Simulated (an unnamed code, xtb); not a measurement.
Spectroscopic constants of OH, multiplicity 2 (the spin of the measured ground state).

Constants: fifth-degree fit in 1/R to seven points, most abundant isotopes. Runs in def2 and cc sets follow the lowest solution found near the PBE0 minimum.

Correlated levels freeze the cores. CBS(a, b) extrapolates the correlation energy as X⁻³ and adds the Hartree–Fock energy of set b.

The values were computed with the unnamed code (Gaussian orbitals); xtb for the GFN methods. Each number belongs to the level named beside it. The GFN methods have no spin term and hold the electronic entropy of 300 K.

### Question
What bond length and harmonic frequency does GFN2-xTB give?

### Answer
r_e = 0.963 Å, ω_e = 3576 cm⁻¹.

### Question
What bond length and harmonic frequency does SVWN5/def2-TZVPP give, and what D_e (from each atom's lowest state at the same level)?

### Answer
r_e = 0.986 Å, ω_e = 3607 cm⁻¹, D_e = 5.36 eV.

### Question
What bond length and harmonic frequency does CCSD(T)/CBS(aug-cc-pVTZ, aug-cc-pVQZ) give?

### Answer
r_e = 0.970 Å, ω_e = 3749 cm⁻¹.

Measured for the ground state: r_e 0.96966 Å [Huber and Herzberg (1979), NIST Chemistry WebBook]. ω_e 3737.8 cm-1, ω_e x_e 84.881 cm-1, B_e 18.911 cm-1, α_e 0.7242 cm-1 [Irikura, J. Phys. Chem. Ref. Data 36, 389 (2007)]. D_0 4.412 eV [from 0 K enthalpies of formation in NIST CCCBDB]. dipole 1.6498 D [compilation of Liu, Meijer and Pérez-Ríos].

The unnamed code is an electronic-structure program.
